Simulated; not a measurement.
### Question
Cs (bcc (W type), space group No. 229) is relaxed with plane-wave PAW PBEsol. What lattice parameters of the conventional cell result?

### Answer
a = 6.012 Å.

Measured, for comparison: a (Å) 6.039 [static lattice; 0 K; as given in Gábor I. Csonka, John P. Perdew, Adrienn Ruzsinszky et al., Physical Review B (2009), arXiv:0903.4037] against 6.012. The calculation is for a static lattice.

Space group Im-3m (bcc (W type)). Symmetry was held in the PBEsol relaxation. Scalar-relativistic: spin–orbit coupling is off unless named, which matters more the heavier the elements.

Potentials: the earlier of the program's two PAW sets. The files were generated under PBE; for other functionals the program regenerates the frozen cores, and for LDA and PBEsol the local potential too.
